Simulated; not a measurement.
# SiH− (singlet): RKS PBE0, RPA-PBE over a scan of the distance Si1–H2, aug-cc-pVDZ

How well do these functionals follow the top wave-function level for SiH− (singlet) over a scan of the distance Si1–H2?

The runs use an electronic-structure code, Gaussian basis; aug-cc-pVDZ, all electrons in the functionals, frozen cores in the correlation of double hybrids and RPA.

Plan: RKS PBE0, RPA-PBE, at 1.250 Å; 1.382 Å; 1.558 Å; 1.691 Å; 1.942 Å; 2.161 Å; 2.442 Å; 2.843 Å; 3.499 Å; 4.172 Å; 5.267 Å.

27 further runs of the same task are left out: 8 for a known fault of the program, 13 that didn't finish, 6 set aside as unsound or not needed. Runs told in other sessions of the task aren't counted.

## Step 1: The system

The geometry derives from a PBE0/def2-TZVPD stationary point (not a proven minimum). One bond is set to the value named and the two fragments are kept rigid.

2 atoms, charge -1, spin multiplicity 1.

Atoms are counted from 1 here; the program's logs count them from 0.

Bond lengths: Si1–H2 1.558 Å.

Coordinates:

```xyz
2
charge -1, multiplicity 1
Si    0.00000    0.00000    0.00000
H     0.00000    0.00000    1.55760
```

No dispersion term is added.

The geometry shown and the zero of energy belong to the point 1.558 Å. The yardstick, FCI, and other wave-function levels (R restricted, U unrestricted, valence and pair active spaces) come from earlier runs.

## Step 2: RKS PBE0, 1.250 Å

The input, in.yaml:

```yaml
crystal:
  periodic: [false, false, false]
  atoms:
    - {symbol: Si, position_ang: [0.000000, 0.000000, 0.000000]}
    - {symbol: H, position_ang: [0.000000, 0.000000, 1.250000]}
basis:
  gaussian: {orbitals: aug-cc-pVDZ}
total_charge: -1
hamiltonian: {xc: {name: PBE0}}
```

Launch:

```
dft run in.yaml --threads 1 --pin off --events-out ev --progress --plain --max-ram 2393MiB
```

What it wrote:

```text
Functional definition: PBE0
  name "PBE0"
  cite "Adamo & Barone, J. Chem. Phys. 110, 6158 (1999) doi:10.1063/1.478522"
  cite "Perdew, Burke & Ernzerhof, Phys. Rev. Lett. 77, 3865 (1996) doi:10.1103/PhysRevLett.77.3865"
  parent pbe
  parameter a = 0.25
  parameter kappa = 0.804
  parameter beta = 0.06672455060314922
  exchange = (1 - a)*pbe_x(kappa = kappa, mu = beta*pi^2/3) + a*exact_x
  correlation = pbe_c(beta = beta)
363 factors; integrals over basis functions are off by at most 1.3e-3 eV
mean field evaluation 1: about -7886.5526 eV, gradient 7.5e0 eV
mean field evaluation 2: about -7886.6392 eV, gradient 5.8e0 eV
mean field evaluation 4: about -7886.8151 eV, gradient 6.7e-2 eV
mean field evaluation 8: about -7886.8139 eV, gradient 1.7e-4 eV
mean field evaluation 16: about -7886.8139 eV, gradient 2.0e-4 eV
mean field -7886.81391584 eV, -289.8350655327 hartree, gradient 2.8e-5 eV, S^2 0.000000; 1 other end points of the search recorded, 0 dependent functions left out
reference -7886.81393919 eV, -289.8350663909 hartree; 8, 8 occupied and 28, 28 virtual orbitals, 363 factors
Total energy: -7886.81393919 eV, -289.8350663909 hartree
```

Run time: 0.55 s. Hardware: 1 thread of Arm Neoverse V1, shared host.

## Step 3: RKS PBE0, 1.382 Å

The input, in.yaml:

```yaml
crystal:
  periodic: [false, false, false]
  atoms:
    - {symbol: Si, position_ang: [0.000000, 0.000000, 0.000000]}
    - {symbol: H, position_ang: [0.000000, 0.000000, 1.382000]}
basis:
  gaussian: {orbitals: aug-cc-pVDZ}
total_charge: -1
hamiltonian: {xc: {name: PBE0}}
```

Launched as before.

What it wrote:

```text
Functional definition: PBE0
  name "PBE0"
  cite "Adamo & Barone, J. Chem. Phys. 110, 6158 (1999) doi:10.1063/1.478522"
  cite "Perdew, Burke & Ernzerhof, Phys. Rev. Lett. 77, 3865 (1996) doi:10.1103/PhysRevLett.77.3865"
  parent pbe
  parameter a = 0.25
  parameter kappa = 0.804
  parameter beta = 0.06672455060314922
  exchange = (1 - a)*pbe_x(kappa = kappa, mu = beta*pi^2/3) + a*exact_x
  correlation = pbe_c(beta = beta)
363 factors; integrals over basis functions are off by at most 1.3e-3 eV
mean field evaluation 1: about -7887.2369 eV, gradient 8.2e0 eV
mean field evaluation 2: about -7887.3247 eV, gradient 6.9e0 eV
mean field evaluation 4: about -7887.5757 eV, gradient 2.7e-1 eV
mean field evaluation 8: about -7887.5751 eV, gradient 2.2e-3 eV
mean field evaluation 16: about -7887.5751 eV, gradient 5.1e-2 eV
mean field -7887.57510862 eV, -289.8630388514 hartree, gradient 3.3e-5 eV, S^2 0.000000; 1 other end points of the search recorded, 0 dependent functions left out
reference -7887.57513215 eV, -289.8630397159 hartree; 8, 8 occupied and 28, 28 virtual orbitals, 363 factors
Total energy: -7887.57513215 eV, -289.8630397159 hartree
```

It took 0.54 s on 1 thread of Arm Neoverse V1, shared host.

## Step 4: RKS PBE0, 1.558 Å

The input, in.yaml:

```yaml
crystal:
  periodic: [false, false, false]
  atoms:
    - {symbol: Si, position_ang: [0.000000, 0.000000, 0.000000]}
    - {symbol: H, position_ang: [0.000000, 0.000000, 1.557600]}
basis:
  gaussian: {orbitals: aug-cc-pVDZ}
total_charge: -1
hamiltonian: {xc: {name: PBE0}}
```

Same command.

What it wrote:

```text
Functional definition: PBE0
  name "PBE0"
  cite "Adamo & Barone, J. Chem. Phys. 110, 6158 (1999) doi:10.1063/1.478522"
  cite "Perdew, Burke & Ernzerhof, Phys. Rev. Lett. 77, 3865 (1996) doi:10.1103/PhysRevLett.77.3865"
  parent pbe
  parameter a = 0.25
  parameter kappa = 0.804
  parameter beta = 0.06672455060314922
  exchange = (1 - a)*pbe_x(kappa = kappa, mu = beta*pi^2/3) + a*exact_x
  correlation = pbe_c(beta = beta)
363 factors; integrals over basis functions are off by at most 1.0e-3 eV
mean field evaluation 1: about -7887.3993 eV, gradient 9.2e0 eV
mean field evaluation 2: about -7887.4778 eV, gradient 8.5e0 eV
mean field evaluation 4: about -7887.8575 eV, gradient 2.8e-1 eV
mean field evaluation 8: about -7887.8573 eV, gradient 1.5e-3 eV
mean field evaluation 16: about -7887.8573 eV, gradient 4.9e-2 eV
mean field -7887.85731390 eV, -289.8734097041 hartree, gradient 3.5e-5 eV, S^2 0.000000; 1 other end points of the search recorded, 0 dependent functions left out
reference -7887.85733695 eV, -289.8734105512 hartree; 8, 8 occupied and 28, 28 virtual orbitals, 363 factors
Total energy: -7887.85733695 eV, -289.8734105512 hartree
```

Run time: 0.58 s. Hardware: 1 thread of Arm Neoverse V1, shared host.

## Step 5: RKS PBE0, 1.691 Å

The input, in.yaml:

```yaml
crystal:
  periodic: [false, false, false]
  atoms:
    - {symbol: Si, position_ang: [0.000000, 0.000000, 0.000000]}
    - {symbol: H, position_ang: [0.000000, 0.000000, 1.691000]}
basis:
  gaussian: {orbitals: aug-cc-pVDZ}
total_charge: -1
hamiltonian: {xc: {name: PBE0}}
```

Launched as before.

What it wrote:

```text
Functional definition: PBE0
  name "PBE0"
  cite "Adamo & Barone, J. Chem. Phys. 110, 6158 (1999) doi:10.1063/1.478522"
  cite "Perdew, Burke & Ernzerhof, Phys. Rev. Lett. 77, 3865 (1996) doi:10.1103/PhysRevLett.77.3865"
  parent pbe
  parameter a = 0.25
  parameter kappa = 0.804
  parameter beta = 0.06672455060314922
  exchange = (1 - a)*pbe_x(kappa = kappa, mu = beta*pi^2/3) + a*exact_x
  correlation = pbe_c(beta = beta)
363 factors; integrals over basis functions are off by at most 9.6e-4 eV
mean field evaluation 1: about -7887.2077 eV, gradient 1.0e1 eV
mean field evaluation 2: about -7887.2517 eV, gradient 9.9e0 eV
mean field evaluation 4: about -7887.7737 eV, gradient 4.7e-1 eV
mean field evaluation 8: about -7887.7747 eV, gradient 2.8e-3 eV
mean field evaluation 16: about -7887.7747 eV, gradient 4.9e-2 eV
mean field -7887.77473246 eV, -289.8703748922 hartree, gradient 2.9e-5 eV, S^2 0.000000; 1 other end points of the search recorded, 0 dependent functions left out
reference -7887.77475529 eV, -289.8703757310 hartree; 8, 8 occupied and 28, 28 virtual orbitals, 363 factors
Total energy: -7887.77475529 eV, -289.8703757310 hartree
```

Wall time 0.54 s (1 thread of Arm Neoverse V1, shared host).

From 1.558 Å: +1.9 kcal/mol.

## Step 6: RKS PBE0, 1.942 Å

The input, in.yaml:

```yaml
crystal:
  periodic: [false, false, false]
  atoms:
    - {symbol: Si, position_ang: [0.000000, 0.000000, 0.000000]}
    - {symbol: H, position_ang: [0.000000, 0.000000, 1.942000]}
basis:
  gaussian: {orbitals: aug-cc-pVDZ}
total_charge: -1
hamiltonian: {xc: {name: PBE0}}
```

Launched as before.

What it wrote:

```text
Functional definition: PBE0
  name "PBE0"
  cite "Adamo & Barone, J. Chem. Phys. 110, 6158 (1999) doi:10.1063/1.478522"
  cite "Perdew, Burke & Ernzerhof, Phys. Rev. Lett. 77, 3865 (1996) doi:10.1103/PhysRevLett.77.3865"
  parent pbe
  parameter a = 0.25
  parameter kappa = 0.804
  parameter beta = 0.06672455060314922
  exchange = (1 - a)*pbe_x(kappa = kappa, mu = beta*pi^2/3) + a*exact_x
  correlation = pbe_c(beta = beta)
363 factors; integrals over basis functions are off by at most 1.1e-3 eV
mean field evaluation 1: about -7886.4937 eV, gradient 1.2e1 eV
mean field evaluation 2: about -7886.2871 eV, gradient 1.4e1 eV
mean field evaluation 4: about -7887.3314 eV, gradient 4.0e-1 eV
mean field evaluation 8: about -7887.3323 eV, gradient 5.9e-3 eV
mean field evaluation 16: about -7887.3323 eV, gradient 1.4e-4 eV
mean field -7887.33230828 eV, -289.8541161033 hartree, gradient 7.4e-5 eV, S^2 0.000000; 1 other end points of the search recorded, 0 dependent functions left out
reference -7887.33233184 eV, -289.8541169692 hartree; 8, 8 occupied and 28, 28 virtual orbitals, 363 factors
Total energy: -7887.33233184 eV, -289.8541169692 hartree
```

Run time: 0.54 s. Hardware: 1 thread of Arm Neoverse V1, shared host.

From 1.558 Å: +12.1 kcal/mol.

## Step 7: RKS PBE0, 2.161 Å

The input, in.yaml:

```yaml
crystal:
  periodic: [false, false, false]
  atoms:
    - {symbol: Si, position_ang: [0.000000, 0.000000, 0.000000]}
    - {symbol: H, position_ang: [0.000000, 0.000000, 2.161000]}
basis:
  gaussian: {orbitals: aug-cc-pVDZ}
total_charge: -1
hamiltonian: {xc: {name: PBE0}}
```

Launched as before.

What it wrote:

```text
Functional definition: PBE0
  name "PBE0"
  cite "Adamo & Barone, J. Chem. Phys. 110, 6158 (1999) doi:10.1063/1.478522"
  cite "Perdew, Burke & Ernzerhof, Phys. Rev. Lett. 77, 3865 (1996) doi:10.1103/PhysRevLett.77.3865"
  parent pbe
  parameter a = 0.25
  parameter kappa = 0.804
  parameter beta = 0.06672455060314922
  exchange = (1 - a)*pbe_x(kappa = kappa, mu = beta*pi^2/3) + a*exact_x
  correlation = pbe_c(beta = beta)
363 factors; integrals over basis functions are off by at most 1.1e-3 eV
mean field evaluation 1: about -7885.6926 eV, gradient 1.3e1 eV
mean field evaluation 2: about -7884.7610 eV, gradient 1.9e1 eV
mean field evaluation 4: about -7886.8578 eV, gradient 6.4e-1 eV
mean field evaluation 8: about -7886.8605 eV, gradient 1.9e-3 eV
mean field evaluation 16: about -7886.8605 eV, gradient 5.0e-2 eV
mean field -7886.86051370 eV, -289.8367779726 hartree, gradient 1.2e-5 eV, S^2 0.000000; 1 other end points of the search recorded, 0 dependent functions left out
reference -7886.86053799 eV, -289.8367788652 hartree; 8, 8 occupied and 28, 28 virtual orbitals, 363 factors
Total energy: -7886.86053799 eV, -289.8367788652 hartree
```

Run time: 0.67 s. Hardware: 1 thread of Arm Neoverse V1, shared host.

From 1.558 Å: +23.0 kcal/mol.

## Step 8: RKS PBE0, 2.442 Å

The input, in.yaml:

```yaml
crystal:
  periodic: [false, false, false]
  atoms:
    - {symbol: Si, position_ang: [0.000000, 0.000000, 0.000000]}
    - {symbol: H, position_ang: [0.000000, 0.000000, 2.442000]}
basis:
  gaussian: {orbitals: aug-cc-pVDZ}
total_charge: -1
hamiltonian: {xc: {name: PBE0}}
```

Launched as before.

What it wrote:

```text
Functional definition: PBE0
  name "PBE0"
  cite "Adamo & Barone, J. Chem. Phys. 110, 6158 (1999) doi:10.1063/1.478522"
  cite "Perdew, Burke & Ernzerhof, Phys. Rev. Lett. 77, 3865 (1996) doi:10.1103/PhysRevLett.77.3865"
  parent pbe
  parameter a = 0.25
  parameter kappa = 0.804
  parameter beta = 0.06672455060314922
  exchange = (1 - a)*pbe_x(kappa = kappa, mu = beta*pi^2/3) + a*exact_x
  correlation = pbe_c(beta = beta)
363 factors; integrals over basis functions are off by at most 7.0e-4 eV
mean field evaluation 1: about -7884.5949 eV, gradient 1.5e1 eV
mean field evaluation 2: about -7881.1075 eV, gradient 2.8e1 eV
mean field evaluation 4: about -7886.2829 eV, gradient 1.1e0 eV
mean field evaluation 8: about -7886.2914 eV, gradient 9.0e-4 eV
mean field evaluation 16: about -7886.2914 eV, gradient 5.1e-2 eV
mean field -7886.29142705 eV, -289.8158644237 hartree, gradient 2.9e-5 eV, S^2 0.000000; 1 other end points of the search recorded, 0 dependent functions left out
reference -7886.29145201 eV, -289.8158653411 hartree; 8, 8 occupied and 28, 28 virtual orbitals, 363 factors
Total energy: -7886.29145201 eV, -289.8158653411 hartree
```

It took 0.58 s on 1 thread of Arm Neoverse V1, shared host.

From 1.558 Å: +36.1 kcal/mol.

## Step 9: RKS PBE0, 2.843 Å

The input, in.yaml:

```yaml
crystal:
  periodic: [false, false, false]
  atoms:
    - {symbol: Si, position_ang: [0.000000, 0.000000, 0.000000]}
    - {symbol: H, position_ang: [0.000000, 0.000000, 2.843000]}
basis:
  gaussian: {orbitals: aug-cc-pVDZ}
total_charge: -1
hamiltonian: {xc: {name: PBE0}}
```

Launched as before.

What it wrote:

```text
Functional definition: PBE0
  name "PBE0"
  cite "Adamo & Barone, J. Chem. Phys. 110, 6158 (1999) doi:10.1063/1.478522"
  cite "Perdew, Burke & Ernzerhof, Phys. Rev. Lett. 77, 3865 (1996) doi:10.1103/PhysRevLett.77.3865"
  parent pbe
  parameter a = 0.25
  parameter kappa = 0.804
  parameter beta = 0.06672455060314922
  exchange = (1 - a)*pbe_x(kappa = kappa, mu = beta*pi^2/3) + a*exact_x
  correlation = pbe_c(beta = beta)
363 factors; integrals over basis functions are off by at most 8.0e-4 eV
mean field evaluation 1: about -7883.1812 eV, gradient 1.7e1 eV
mean field evaluation 2: about -7873.1239 eV, gradient 3.5e1 eV
mean field evaluation 4: about -7885.6301 eV, gradient 1.5e0 eV
mean field evaluation 8: about -7885.6445 eV, gradient 2.4e-2 eV
mean field evaluation 16: about -7885.6446 eV, gradient 5.0e-2 eV
mean field -7885.64451496 eV, -289.7920908431 hartree, gradient 1.2e-5 eV, S^2 0.000000; 1 other end points of the search recorded, 0 dependent functions left out
reference -7885.64454059 eV, -289.7920917848 hartree; 8, 8 occupied and 28, 28 virtual orbitals, 363 factors
Total energy: -7885.64454059 eV, -289.7920917848 hartree
```

It took 0.54 s on 1 thread of Arm Neoverse V1, shared host.

From 1.558 Å: +51.0 kcal/mol.

## Step 10: RKS PBE0, 3.499 Å

The input, in.yaml:

```yaml
crystal:
  periodic: [false, false, false]
  atoms:
    - {symbol: Si, position_ang: [0.000000, 0.000000, 0.000000]}
    - {symbol: H, position_ang: [0.000000, 0.000000, 3.499000]}
basis:
  gaussian: {orbitals: aug-cc-pVDZ}
total_charge: -1
hamiltonian: {xc: {name: PBE0}}
```

The command is unchanged.

What it wrote:

```text
Functional definition: PBE0
  name "PBE0"
  cite "Adamo & Barone, J. Chem. Phys. 110, 6158 (1999) doi:10.1063/1.478522"
  cite "Perdew, Burke & Ernzerhof, Phys. Rev. Lett. 77, 3865 (1996) doi:10.1103/PhysRevLett.77.3865"
  parent pbe
  parameter a = 0.25
  parameter kappa = 0.804
  parameter beta = 0.06672455060314922
  exchange = (1 - a)*pbe_x(kappa = kappa, mu = beta*pi^2/3) + a*exact_x
  correlation = pbe_c(beta = beta)
363 factors; integrals over basis functions are off by at most 8.2e-4 eV
mean field evaluation 1: about -7881.7702 eV, gradient 1.8e1 eV
mean field evaluation 2: about -7864.9861 eV, gradient 3.4e1 eV
mean field evaluation 4: about -7884.9483 eV, gradient 1.9e0 eV
mean field evaluation 8: about -7884.9775 eV, gradient 2.2e-1 eV
mean field evaluation 16: about -7884.9780 eV, gradient 4.9e-2 eV
mean field -7884.97797041 eV, -289.7675957825 hartree, gradient 4.4e-5 eV, S^2 0.000000; 2 other end points of the search recorded, 0 dependent functions left out
reference -7884.97799762 eV, -289.7675967824 hartree; 8, 8 occupied and 28, 28 virtual orbitals, 363 factors
Total energy: -7884.97799762 eV, -289.7675967824 hartree
```

Run time: 0.6 s. Hardware: 1 thread of Arm Neoverse V1, shared host.

From 1.558 Å: +66.4 kcal/mol.

## Step 11: RKS PBE0, 4.172 Å

The input, in.yaml:

```yaml
crystal:
  periodic: [false, false, false]
  atoms:
    - {symbol: Si, position_ang: [0.000000, 0.000000, 0.000000]}
    - {symbol: H, position_ang: [0.000000, 0.000000, 4.172000]}
basis:
  gaussian: {orbitals: aug-cc-pVDZ}
total_charge: -1
hamiltonian: {xc: {name: PBE0}}
```

Same command.

What it wrote, cut to the lines that bear on the results:

```text
Functional definition: PBE0
  name "PBE0"
  cite "Adamo & Barone, J. Chem. Phys. 110, 6158 (1999) doi:10.1063/1.478522"
  cite "Perdew, Burke & Ernzerhof, Phys. Rev. Lett. 77, 3865 (1996) doi:10.1103/PhysRevLett.77.3865"
  parent pbe
[...]
363 factors; integrals over basis functions are off by at most 8.3e-4 eV
[...]
mean field -7884.62156678 eV, -289.7544981906 hartree, gradient 3.6e-6 eV, S^2 0.000000; 6 other end points of the search recorded, 0 dependent functions left out
reference -7884.62159515 eV, -289.7544992334 hartree; 8, 8 occupied and 28, 28 virtual orbitals, 363 factors
Total energy: -7884.62159515 eV, -289.7544992334 hartree
```

Run time: 1.2 s. Hardware: 1 thread of Arm Neoverse V1, shared host.

From 1.558 Å: +74.6 kcal/mol.

## Step 12: RKS PBE0, 5.267 Å

The input, in.yaml:

```yaml
crystal:
  periodic: [false, false, false]
  atoms:
    - {symbol: Si, position_ang: [0.000000, 0.000000, 0.000000]}
    - {symbol: H, position_ang: [0.000000, 0.000000, 5.267000]}
basis:
  gaussian: {orbitals: aug-cc-pVDZ}
total_charge: -1
hamiltonian: {xc: {name: PBE0}}
```

Launched as before.

What it wrote, cut to the lines that bear on the results:

```text
Functional definition: PBE0
  name "PBE0"
  cite "Adamo & Barone, J. Chem. Phys. 110, 6158 (1999) doi:10.1063/1.478522"
  cite "Perdew, Burke & Ernzerhof, Phys. Rev. Lett. 77, 3865 (1996) doi:10.1103/PhysRevLett.77.3865"
  parent pbe
[...]
363 factors; integrals over basis functions are off by at most 5.6e-4 eV
[...]
mean field -7884.38694087 eV, -289.7458758476 hartree, gradient 9.9e-6 eV, S^2 0.000000; 8 other end points of the search recorded, 0 dependent functions left out
reference -7884.38697117 eV, -289.7458769612 hartree; 8, 8 occupied and 28, 28 virtual orbitals, 363 factors
Total energy: -7884.38697117 eV, -289.7458769612 hartree
```

Wall time 1.3 s (1 thread of Arm Neoverse V1, shared host).

From 1.558 Å: +80.0 kcal/mol.

## Step 13: RPA-PBE, 1.250 Å

The input, in.yaml:

```yaml
crystal:
  periodic: [false, false, false]
  atoms:
    - {symbol: Si, position_ang: [0.000000, 0.000000, 0.000000]}
    - {symbol: H, position_ang: [0.000000, 0.000000, 1.250000]}
basis:
  gaussian: {orbitals: aug-cc-pVDZ}
total_charge: -1
magnetization: {spin_polarized: true, initial_magnetization: 0}
hamiltonian: {xc: {name: PBE}}
correlation: {method: rpa, electrons: outside_noble_gas}
```

The command is unchanged.

What it wrote, cut to the lines that bear on the results:

```text
Functional definition: PBE
  name "PBE"
  cite "Perdew, Burke & Ernzerhof, Phys. Rev. Lett. 77, 3865 (1996) doi:10.1103/PhysRevLett.77.3865"
  parent pbe
[...]
363 factors; integrals over basis functions are off by at most 1.3e-3 eV
[...]
mean field -7886.77113016 eV, -289.8334931877 hartree, gradient 7.1e-7 eV, S^2 1.008937; 11 other end points of the search recorded, 0 dependent functions left out
5 core orbitals not correlated: weight in the atoms' cores, before any rotation towards them, 1.000 or more for the frozen orbitals, at most 0.000 for the correlated occupied ones
reference -7875.00269877 eV, -289.4010113111 hartree; 3, 3 occupied and 28, 28 virtual orbitals, 363 factors
Total energy: -7879.94322639 eV, -289.5825723526 hartree
```

It took 5.5 s on 1 thread of Arm Neoverse V1, shared host.

From the report: ⟨S²⟩ of the determinant 1.009 (pure singlet: 0.00). The determinant of RPA-PBE (⟨S²⟩ 1.01) is far from a pure spin state, so its energy mixes those of several spin states; that is harmless only where they are near-degenerate.

## Step 14: RPA-PBE, 1.382 Å

in.yaml, as its differences from that of step 13:

```diff
@@ -4,3 +4,3 @@
     - {symbol: Si, position_ang: [0.000000, 0.000000, 0.000000]}
-    - {symbol: H, position_ang: [0.000000, 0.000000, 1.250000]}
+    - {symbol: H, position_ang: [0.000000, 0.000000, 1.382000]}
 basis:
```

Launched as before.

What it wrote, cut to the lines that bear on the results:

```text
Functional definition: PBE
  name "PBE"
  cite "Perdew, Burke & Ernzerhof, Phys. Rev. Lett. 77, 3865 (1996) doi:10.1103/PhysRevLett.77.3865"
  parent pbe
[...]
363 factors; integrals over basis functions are off by at most 1.3e-3 eV
[...]
mean field -7887.55109315 eV, -289.8621562992 hartree, gradient 1.3e-6 eV, S^2 1.008866; 11 other end points of the search recorded, 0 dependent functions left out
5 core orbitals not correlated: weight in the atoms' cores, before any rotation towards them, 1.000 or more for the frozen orbitals, at most 0.000 for the correlated occupied ones
reference -7875.74780686 eV, -289.4283935283 hartree; 3, 3 occupied and 28, 28 virtual orbitals, 363 factors
Total energy: -7880.71151323 eV, -289.6108063731 hartree
```

Wall time 5.5 s (1 thread of Arm Neoverse V1, shared host).

From the report: ⟨S²⟩ of the determinant 1.009 (pure singlet: 0.00). The determinant of RPA-PBE (⟨S²⟩ 1.01) is far from a pure spin state, so its energy mixes those of several spin states; that is harmless only where they are near-degenerate.

## Step 15: RPA-PBE, 1.558 Å

in.yaml, as its differences from that of step 14:

```diff
@@ -4,3 +4,3 @@
     - {symbol: Si, position_ang: [0.000000, 0.000000, 0.000000]}
-    - {symbol: H, position_ang: [0.000000, 0.000000, 1.382000]}
+    - {symbol: H, position_ang: [0.000000, 0.000000, 1.557600]}
 basis:
```

The command is unchanged.

What it wrote, cut to the lines that bear on the results:

```text
Functional definition: PBE
  name "PBE"
  cite "Perdew, Burke & Ernzerhof, Phys. Rev. Lett. 77, 3865 (1996) doi:10.1103/PhysRevLett.77.3865"
  parent pbe
[...]
363 factors; integrals over basis functions are off by at most 1.0e-3 eV
[...]
mean field -7887.86875198 eV, -289.8738300456 hartree, gradient 1.0e-6 eV, S^2 1.008843; 13 other end points of the search recorded, 0 dependent functions left out
5 core orbitals not correlated: weight in the atoms' cores, before any rotation towards them, 1.000 or more for the frozen orbitals, at most 0.000 for the correlated occupied ones
reference -7875.99984193 eV, -289.4376556467 hartree; 3, 3 occupied and 28, 28 virtual orbitals, 363 factors
Total energy: -7881.01477867 eV, -289.6219511723 hartree
```

It took 5.5 s on 1 thread of Arm Neoverse V1, shared host.

From the report: ⟨S²⟩ of the determinant 1.009 (pure singlet: 0.00). The determinant of RPA-PBE (⟨S²⟩ 1.01) is far from a pure spin state, so its energy mixes those of several spin states; that is harmless only where they are near-degenerate.

[end of part 1 of 2]
